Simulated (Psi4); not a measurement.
# COF2 (carbonyl fluoride): a chain of runs, part 2 of 2

Psi4 1.11. Earlier steps stand in the parts before.

### 3 Vibrational wavenumbers at wB97X-D/aug-cc-pVDZ (density fitting) (run 2)

Input file cf2o.xyz:

```xyz
4
CF2O
O     -1.229088    -0.219379     0.147690
C     -0.068088    -0.096783     0.016821
F      0.859367    -0.924345     0.457171
F      0.540969     0.898952    -0.595331
```

Input file run.py:

```python
import numpy as np
from ase.calculators.psi4 import Psi4
from ase.io import read
from ase.vibrations import Vibrations

a = read('cf2o.xyz')
calc = Psi4(atoms=a, method='wb97x-d', basis='aug-cc-pVDZ', memory='1600MB', num_threads=1, charge=0, multiplicity=1, label='cf2o')
a.calc = calc

vib = Vibrations(a, delta=0.02)
vib.run()
vib.summary()
```

Launch:

```
$ python run.py
```

cf2o.dat:

```text
gradient() will perform analytic gradient computation.

   => Loading Basis Set <=

    Name: AUG-CC-PVDZ
    Role: ORBITAL
    Keyword: BASIS

   => WB97X-D: Empirical Dispersion <=

    Chai and Head-Gordon Dispersion Correction

        s6 =       1.000000

         ---------------------------------------------------------
                                   SCF
                              RKS Reference
                        1 Threads,   1525 MiB Core
         ---------------------------------------------------------

  ==> Geometry <==

    Molecular point group: c1
    Full point group: C1

    Geometry (in Angstrom), charge = 0, multiplicity = 1:

       Center              X                  Y                   Z               Mass
    ------------   -----------------  -----------------  -----------------  -----------------
         O           -1.321947137231    -0.141296920126     0.142851671527    15.994914619570
         C           -0.160947137231    -0.018700920126     0.011982671527    12.000000000000
         F            0.766507862769    -0.846262920126     0.452332671527    18.998403162730
         F            0.448109862769     0.977034079874    -0.580169328473    18.998403162730

  Running in c1 symmetry.

  Rotational constants: A =      0.39595  B =      0.38896  C =      0.19621 [cm^-1]
  Rotational constants: A =  11870.32717  B =  11660.64985  C =   5882.33286 [MHz]
  Nuclear repulsion =  119.666473555659280

  Charge       = 0
  Multiplicity = 1
  Electrons    = 32
  Nalpha       = 16
  Nbeta        = 16

  ==> Algorithm <==

  SCF Algorithm Type is DF.
  DIIS enabled.
  MOM disabled.
  Fractional occupation disabled.
  Guess Type is SAD.
  Energy threshold   = 1.00e-08
  Density threshold  = 1.00e-08
  Integral threshold = 1.00e-12

  ==> Primary Basis <==

  Basis Set: AUG-CC-PVDZ
    Blend: AUG-CC-PVDZ
    Number of shells: 36
    Number of basis functions: 92
    Number of Cartesian functions: 100
    Spherical Harmonics?: true
    Max angular momentum: 2

  ==> DFT Potential <==

   => LibXC <=

    Version 7.1.2

   => Composite Functional: WB97X-D <=

    wB97X-D Hyb-GGA Exchange-Correlation Functional

    Deriv               =              1
    GGA                 =           TRUE
    Meta                =          FALSE

    Exchange Hybrid     =           TRUE
    MP2 Hybrid          =          FALSE

   => Exchange-Correlation Functionals <=

    1.0000   wB97X-D range-separated functional

   => Exact (HF) Exchange <=

    0.7780            HF,LR [omega = 0.2000]
    0.2220               HF

   => LibXC Density Thresholds  <==

    XC_HYB_GGA_XC_WB97X_D:  1.00E-14

   => Molecular Quadrature <=

    Radial Scheme          =       TREUTLER
    Pruning Scheme         =           NONE
    Nuclear Scheme         =       TREUTLER

    Blocking Scheme        =         OCTREE
    BS radius alpha        =              1
    Pruning alpha          =              1
    Radial Points          =             75
    Spherical Points       =            302
    Total Points           =          88462
    Total Blocks           =            730
    Max Points             =            256
    Max Functions          =             92
    Weights Tolerance      =       1.00E-15

   => Loading Basis Set <=

    Name: (AUG-CC-PVDZ AUX)
    Role: JKFIT
    Keyword: DF_BASIS_SCF

  ==> Integral Setup <==

  DFHelper Memory: AOs need 0.067 GiB; user supplied 0.895 GiB.
  SCF_SUBTYPE=INCORE selected. In-core MEM_DF algorithm will be used.
  Using in-core AOs.

  ==> MemDFJK: Density-Fitted J/K Matrices <==

    J tasked:                   Yes
    K tasked:                   Yes
    wK tasked:                  Yes
    Omega:                2.000E-01
    Memory [MiB]:               916
    Algorithm:                 Core
    Schwarz Cutoff:           1E-12
    Mask sparsity (%):       0.0000
    Fitting Condition:        1E-10

   => Auxiliary Basis Set <=

  Basis Set: (AUG-CC-PVDZ AUX)
    Blend: AUG-CC-PVDZ-JKFIT
    Number of shells: 112
    Number of basis functions: 344
    Number of Cartesian functions: 404
    Spherical Harmonics?: true
    Max angular momentum: 3

  Cached 100.0% of DFT collocation blocks in 0.223 [GiB].

  Minimum eigenvalue in the overlap matrix is 1.5836189070E-03.
  Reciprocal condition number of the overlap matrix is 2.4923554439E-04.
    Using symmetric orthogonalization.

  ==> Pre-Iterations <==

  SCF Guess: Superposition of Atomic Densities via on-the-fly atomic UHF (no occupation information).

   -------------------------
    Irrep   Nso     Nmo
   -------------------------
     A         92      92
   -------------------------
    Total      92      92
   -------------------------

  ==> Iterations <==

                           Total Energy        Delta E     RMS |[F,P]|

   @DF-RKS iter SAD:  -312.51858473008758   -3.12519e+02   0.00000e+00
   @DF-RKS iter   1:  -312.80732618389459   -2.88741e-01   7.30879e-03 ADIIS/DIIS
   @DF-RKS iter   2:  -312.65766207956682    1.49664e-01   1.02745e-02 ADIIS/DIIS
   @DF-RKS iter   3:  -312.96464618011765   -3.06984e-01   9.97877e-04 ADIIS/DIIS
   @DF-RKS iter   4:  -312.96705092695942   -2.40475e-03   3.71587e-04 ADIIS/DIIS
   @DF-RKS iter   5:  -312.96742684468541   -3.75918e-04   6.57321e-05 DIIS
   @DF-RKS iter   6:  -312.96744515860263   -1.83139e-05   1.87639e-05 DIIS
   @DF-RKS iter   7:  -312.96744712857344   -1.96997e-06   3.56698e-06 DIIS
   @DF-RKS iter   8:  -312.96744725618049   -1.27607e-07   2.16553e-06 DIIS
   @DF-RKS iter   9:  -312.96744727132085   -1.51404e-08   5.42974e-07 DIIS
   @DF-RKS iter  10:  -312.96744727277837   -1.45752e-09   6.57879e-08 DIIS
   @DF-RKS iter  11:  -312.96744727280230   -2.39311e-11   9.70903e-09 DIIS
  Energy and wave function converged.

  ==> Post-Iterations <==

   Electrons on quadrature grid:
      Ntotal   =   31.9999998798 ; deviation = -1.202e-07

    Orbital Energies [Eh]
    ---------------------

    Doubly Occupied:

       1A    -24.922662     2A    -24.920047     3A    -19.330321
       4A    -10.574329     5A     -1.460933     6A     -1.387692
       7A     -1.229903     8A     -0.806374     9A     -0.732567
      10A     -0.683682    11A     -0.654441    12A     -0.583933
      13A     -0.577552    14A     -0.562638    15A     -0.498991
      16A     -0.455588

    Virtual:

      17A      0.048198    18A      0.057170    19A      0.090220
      20A      0.094859    21A      0.096100    22A      0.191995
      23A      0.210799    24A      0.222610    25A      0.231443
      26A      0.249149    27A      0.256900    28A      0.302145
      29A      0.307842    30A      0.316549    31A      0.326252
      32A      0.338717    33A      0.341543    34A      0.381206
      35A      0.422407    36A      0.498762    37A      0.500005
      38A      0.543817    39A      0.576883    40A      0.669442
      41A      0.675684    42A      0.701159    43A      0.797045
      44A      0.869392    45A      0.896192    46A      1.025591
      47A      1.040272    48A      1.043321    49A      1.079069
      50A      1.209894    51A      1.221072    52A      1.223457
      53A      1.241475    54A      1.316306    55A      1.331660
      56A      1.335511    57A      1.394471    58A      1.406066
      59A      1.472370    60A      1.476393    61A      1.501315
      62A      1.521118    63A      1.612441    64A      1.655368
      65A      1.658185    66A      1.797460    67A      1.819478
      68A      2.041253    69A      2.048486    70A      2.070415
      71A      2.143057    72A      2.275225    73A      2.304016
      74A      2.457904    75A      2.945905    76A      3.131818
      77A      3.337307    78A      3.353642    79A      3.404311
      80A      3.411524    81A      3.560566    82A      3.801450
      83A      4.501805    84A      4.501985    85A      4.530109
      86A      4.540002    87A      4.550928    88A      4.590701
      89A      4.591787    90A      4.624769    91A      4.742726
      92A      4.797542

    Final Occupation by Irrep:
              A
    DOCC [    16 ]
    NA   [    16 ]
    NB   [    16 ]

  @DF-RKS Final Energy:  -312.96744727280230

   => Energetics <=

    Nuclear Repulsion Energy =            119.6664735556592802
    One-Electron Energy =                -669.6545094969112597
    Two-Electron Energy =                 261.6604323138244581
    DFT Exchange-Correlation Energy =     -24.6396894626501783
    Empirical Dispersion Energy =          -0.0001541827246844
    VV10 Nonlocal Energy =                  0.0000000000000000
    Total Energy =                       -312.9674472728023034

Computation Completed

Properties will be evaluated at   0.000000,   0.000000,   0.000000 [a0]

Properties computed using the SCF density matrix

 Multipole Moments:

 ------------------------------------------------------------------------------------
     Multipole            Electronic (a.u.)      Nuclear  (a.u.)        Total (a.u.)
 ------------------------------------------------------------------------------------

 L = 1.  Multiply by 2.5417464519 to convert [e a0] to [Debye]
 Dipole X            :          1.5769749           -1.1521668            0.4248082
 Dipole Y            :          0.1791255           -0.1240425            0.0550830
 Dipole Z            :         -0.1807221            0.1212817           -0.0594404
 Magnitude           :                                                    0.4324688

 ------------------------------------------------------------------------------------

	total time  =          3 seconds =       0.05 minutes

         ------------------------------------------------------------
                                   SCF GRAD
         ------------------------------------------------------------

  ==> Geometry <==

    Molecular point group: c1
    Full point group: C1

    Geometry (in Angstrom), charge = 0, multiplicity = 1:

       Center              X                  Y                   Z               Mass
    ------------   -----------------  -----------------  -----------------  -----------------
         O           -1.321947137231    -0.141296920126     0.142851671527    15.994914619570
         C           -0.160947137231    -0.018700920126     0.011982671527    12.000000000000
         F            0.766507862769    -0.846262920126     0.452332671527    18.998403162730
         F            0.448109862769     0.977034079874    -0.580169328473    18.998403162730

  Nuclear repulsion =  119.666473555659280

  ==> Basis Set <==

  Basis Set: AUG-CC-PVDZ
    Blend: AUG-CC-PVDZ
    Number of shells: 36
    Number of basis functions: 92
    Number of Cartesian functions: 100
    Spherical Harmonics?: true
    Max angular momentum: 2

  ==> DFJKGrad: Density-Fitted SCF Gradients <==

    Gradient:                    1
    J tasked:                  Yes
    K tasked:                  Yes
    wK tasked:                 Yes
    Omega:               2.000E-01
    Integrals threads:           1
    Memory [MiB]:             1144
    Schwarz Cutoff:          1E-12
    Fitting Condition:       1E-10

   => Auxiliary Basis Set <=

  Basis Set: (AUG-CC-PVDZ AUX)
    Blend: AUG-CC-PVDZ-JKFIT
    Number of shells: 112
    Number of basis functions: 344
    Number of Cartesian functions: 404
    Spherical Harmonics?: true
    Max angular momentum: 3

  ==> DFT Potential <==

   => LibXC <=

    Version 7.1.2

   => Composite Functional: WB97X-D <=

    wB97X-D Hyb-GGA Exchange-Correlation Functional

    Deriv               =              1
    GGA                 =           TRUE
    Meta                =          FALSE

    Exchange Hybrid     =           TRUE
    MP2 Hybrid          =          FALSE

   => Exchange-Correlation Functionals <=

    1.0000   wB97X-D range-separated functional

   => Exact (HF) Exchange <=

    0.7780            HF,LR [omega = 0.2000]
    0.2220               HF

   => LibXC Density Thresholds  <==

    XC_HYB_GGA_XC_WB97X_D:  1.00E-14

   => Molecular Quadrature <=

    Radial Scheme          =       TREUTLER
    Pruning Scheme         =           NONE
    Nuclear Scheme         =       TREUTLER

    Blocking Scheme        =         OCTREE
    BS radius alpha        =              1
    Pruning alpha          =              1
    Radial Points          =             75
    Spherical Points       =            302
    Total Points           =          88462
    Total Blocks           =            730
    Max Points             =            256
    Max Functions          =             92
    Weights Tolerance      =       1.00E-15

  -Total Gradient:
     Atom            X                  Y                   Z
    ------   -----------------  -----------------  -----------------
       1        0.000580290318     0.001555544316     0.000357605573
       2        0.001824828051     0.002631630229    -0.004770880584
       3        0.000496557000     0.001948971780    -0.000197122794
       4       -0.003381848262    -0.006041743988     0.004564659841

	total time  =          1 seconds =       0.02 minutes
```

On the terminal:

```text
---------------------
  #    meV     cm^-1
---------------------
  0    9.1i     73.7i
  1    4.3i     34.7i
  2    2.6i     21.3i
  3    2.0      16.4
  4    3.1      25.4
  5    5.7      45.6
  6   71.2     574.0
  7   76.0     613.3
  8   97.3     784.8
  9  120.2     969.8
 10  154.6    1246.8
 11  247.2    1993.7
---------------------
Zero-point energy: 0.389 eV
```

Run time: 2 min. Hardware: 1 thread of INTEL XEON PLATINUM 8581C at 2.10GHz (Emerald Rapids), shared host; peak memory 0.85 GiB.

### 4 Summary of results

What follows sums up all 2 parts.

| quantity | value |
| --- | --- |
| run 1, wB97X-D/aug-cc-pVDZ: total energy at the end | -312.96755 Eh |
| run 1, wB97X-D/aug-cc-pVDZ: dipole moment | 1.07 D |
| run 1, wB97X-D/aug-cc-pVDZ: HOMO energy | -12.42 eV |
| run 1, wB97X-D/aug-cc-pVDZ: LUMO energy | 1.28 eV |
| run 1, wB97X-D/aug-cc-pVDZ: HOMO–LUMO gap | 13.70 eV |
| run 1, wB97X-D/aug-cc-pVDZ: dispersion energy | -0.41 kJ/mol |

What this shows: The optimisation (run 1, wB97X-D/aug-cc-pVDZ) took 5 steps and changed the energy by -0.416 eV. Experiment gives 0.95 D for the dipole moment (NIST CCCBDB), so the computed value is 0.12 D (13 %) too high.
